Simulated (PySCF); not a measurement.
**[NH4]+ (ammonium) at NEVPT2(8,8)/STO-3G**

Aim: the vertical singlet–triplet gap of [NH4]+ (ammonium) at NEVPT2(8,8)/STO-3G, from 2 runs. The job is set up through a Python script.

The results are computed with PySCF 2.14.0.

16 further runs of the same task are left out: 4 that didn't finish, 12 set aside as unsound or not needed.

**What is known from experiment.**

The rotational data for the gas-phase ion belong to the deuterated isotopologue $\mathrm{NH_3D^+}$, a prolate symmetric top. Its ground-state constant is $B_0 = 131412.1315 \pm 0.013$ MHz ($1\sigma$), from millimetre-wave action spectroscopy of ions in a 4 K trap, fitted together with earlier ro-vibrational data [2]. The $J_K = 1_0$–$0_0$ frequency, equal to $2B_0 - 4D_J$, is $262817 \pm 6$ MHz ($3\sigma$), derived from infrared laser spectra, in a discharge, of the isotopologue's $\nu_4$ band, which is an N–H stretch and not the bend that carries this label in $\mathrm{NH_4^+}$ [1]. Zero-point motion places $B_0$ slightly below the equilibrium constant.

The vibrational values come from infrared spectra of ions in ices. The $\nu_4$ bend lies near 1450 cm$^{-1}$ in unphotolysed HNCO/NH$_3$ ice warmed to 120 K [4], near 1475 cm$^{-1}$ in photolysed H$_2$O/CO$_2$/NH$_3$/O$_2$ ices at 160 K [4], and near 1490 cm$^{-1}$ in ion-irradiated H$_2$O:NH$_3$:CO ice at 13 K [3]. Differences in matrix, counterion and temperature may explain the spread. A broad feature at 3000 cm$^{-1}$ in the HNCO/NH$_3$ ice is assigned to $\nu_1$, following earlier literature, and blends with overtones and combinations [4]. That stretch is infrared-inactive in the free tetrahedral ion, so the feature is a doubtful measure of its frequency.

Sources

[1] "Improved determination of the 1(0)-0(0) rotational frequency of NH3D+ from the high resolution spectrum of the v4 infrared band" (2013, arXiv:1306.3792)
[2] "Laboratory rotational ground state transitions of NH$_3$D$^+$ and CF$^+$" (2016, arXiv:1607.02369)
[3] "Radiolysis of ammonia-containing ices by energetic, heavy and highly charged ions inside dense astrophysical environments" (2009, arXiv:0910.3595)
[4] "Origin of the 6.85 micron band near young stellar objects: The ammonium ion (NH4+) revisited" (2002, arXiv:astro-ph/0212230)

The runs below aren't set against these values.

### 1 The molecule

The species is [NH4]+ (5 atoms), meant as a singlet with charge +1. SMILES: `[NH4+]`. The coordinates come from a GFN2-xTB relaxation.

Bond lengths: N1–H2 1.030 Å, N1–H3 1.029 Å, N1–H4 1.030 Å, N1–H5 1.030 Å. Angles: H2–N1–H3 109.5°, H2–N1–H4 109.4°, H2–N1–H5 109.5°, H3–N1–H4 109.5°, H3–N1–H5 109.4°, H4–N1–H5 109.5°.

### 2 The energy at NEVPT2(8,8)/STO-3G

Input file input.xyz:

```xyz
5
H4N
N      0.000080     0.000050    -0.000010
H      0.455870    -0.450720     0.805650
H     -0.977900     0.217540     0.236550
H      0.024080    -0.637350    -0.808220
H      0.497880     0.870480    -0.233970
```

Input file job.py:

```python
import numpy
from pyscf import gto, scf, mp, mcscf, mrpt

mol = gto.M(
    atom='input.xyz',
    basis='sto-3g',
    verbose=3,
    max_memory=1860,
    charge=1,
)

calc0 = mol.RHF()
calc0.conv_tol = 1e-10
calc0.kernel()
if not calc0.converged:
    calc0 = calc0.newton().run(calc0.mo_coeff, calc0.mo_occ)

pt = mp.MP2(scf.addons.convert_to_uhf(calc0)).run()
noons, natorbs = mcscf.addons.make_natural_orbitals(pt)
print('natural occupations', numpy.round(noons[:40], 4))
cas = mcscf.CASSCF(calc0, 8, 8)
cas.fix_spin_(ss=0.0)
cas.natorb = True
cas.kernel(natorbs)
e_pt2 = mrpt.NEVPT(cas).kernel()
etot = cas.e_tot + e_pt2
print('E = %.10f Eh' % etot)
```

The run is started by

```sh
$ OMP_NUM_THREADS=1 python job.py
```

The log of the run:

```text
converged SCF energy = -55.8680753038534
E(UMP2) = -55.930167944699  E_corr = -0.0620926408455768
E(SCS-UMP2) = -55.937757890471  E_corr = -0.0696825866176487
natural occupations [2.     1.9924 1.9876 1.9876 1.9876 0.0118 0.0118 0.0118 0.0094]
CASSCF energy = -55.9495820770313
CASCI E = -55.9495820770313  E(CI) = -23.8870076763050  S^2 = 0.0000000
Sr    (-1)',   E = -0.00000000000000
Si    (+1)',   E = -0.00017117978448
Sijrs (0)  ,   E = 0.00000000000000
Sijr  (+1) ,   E = -0.00000000000000
Srsi  (-1) ,   E = -0.00000000000000
Srs   (-2) ,   E = 0.00000000000000
Sij   (+2) ,   E = -0.00006440230557
Sir   (0)' ,   E = -0.00000000000000
Nevpt2 Energy = -0.000235582090046
E = -55.9498176591 Eh
```

It took 1.8 s on 1 thread of Arm Neoverse V2, shared host; peak memory 0.13 GiB.

### 3 The triplet, same level

Input file geometry.xyz:

```xyz
5
H4N
N      0.000080     0.000050    -0.000010
H      0.455870    -0.450720     0.805650
H     -0.977900     0.217540     0.236550
H      0.024080    -0.637350    -0.808220
H      0.497880     0.870480    -0.233970
```

Input file calc.py:

```python
import numpy
from pyscf import gto, scf, mp, mcscf, mrpt

mol = gto.Mole()
mol.atom = 'geometry.xyz'
mol.verbose = 3
mol.max_memory = 1860
mol.basis = 'sto-3g'
mol.charge = 1
mol.spin = 2
mol.build()

mf = scf.ROHF(mol)
mf.conv_tol = 1e-10
mf.kernel()
if not mf.converged:
    mf = mf.newton().run(mf.mo_coeff, mf.mo_occ)

pt = mp.MP2(scf.addons.convert_to_uhf(mf)).run()
noons, natorbs = mcscf.addons.make_natural_orbitals(pt)
print('natural occupations', numpy.round(noons[:40], 4))
cas = mcscf.CASSCF(mf, 8, 8)
cas.fix_spin_(ss=2.0)
cas.natorb = True
cas.kernel(natorbs)
e_pt2 = mrpt.NEVPT(cas).kernel()
e_final = cas.e_tot + e_pt2
print('E(%s) = %.9f' % ('NEVPT2', e_final))
```

The run is started by

```sh
$ OMP_NUM_THREADS=1 python calc.py
```

The log of the run:

```text
converged SCF energy = -55.1177323530874
E(UMP2) = -55.1754781918857  E_corr = -0.057745838798285
E(SCS-UMP2) = -55.1838978408985  E_corr = -0.0661654878111554
natural occupations [2.     1.99   1.985  1.985  1.0081 0.9886 0.0146 0.0144 0.0144]
CASSCF energy = -55.2995493557607
CASCI E = -55.2995493557607  E(CI) = -23.2366999896128  S^2 = 2.0000000
Sr    (-1)',   E = -0.00000000000000
Si    (+1)',   E = -0.00013483282754
Sijrs (0)  ,   E = 0.00000000000000
Sijr  (+1) ,   E = -0.00000000000000
Srsi  (-1) ,   E = -0.00000000000000
Srs   (-2) ,   E = 0.00000000000000
Sij   (+2) ,   E = -0.00005400205999
Sir   (0)' ,   E = -0.00000000000000
Nevpt2 Energy = -0.000188834887532
E(NEVPT2) = -55.299738191
```

Wall time 1.6 s (1 thread of Arm Neoverse V2, shared host); peak memory 0.13 GiB.

### 4 What came out

At NEVPT2(8,8)/STO-3G:

| quantity | value |
| --- | --- |
| singlet: total energy | -55.94982 Eh |
| singlet: HOMO energy (Hartree–Fock orbitals) | -27.27 eV |
| singlet: LUMO energy (Hartree–Fock orbitals) | 6.22 eV |
| singlet: HOMO–LUMO gap (Hartree–Fock orbitals) | 33.49 eV |
| triplet: total energy | -55.29974 Eh |
| vertical energy of the triplet above the singlet | 17.690 eV |

In words: At this shape the triplet lies 17.69 eV (1707 kJ/mol) above the singlet. In a minimal basis such a difference can be off by several eV, whatever the method. Mulliken charges (singlet) of the mean-field density run from -0.42 on N1 to +0.36 on H2; they depend strongly on the basis. Mulliken charges (triplet) of the mean-field density run from -0.17 on N1 to +0.29 on H2.
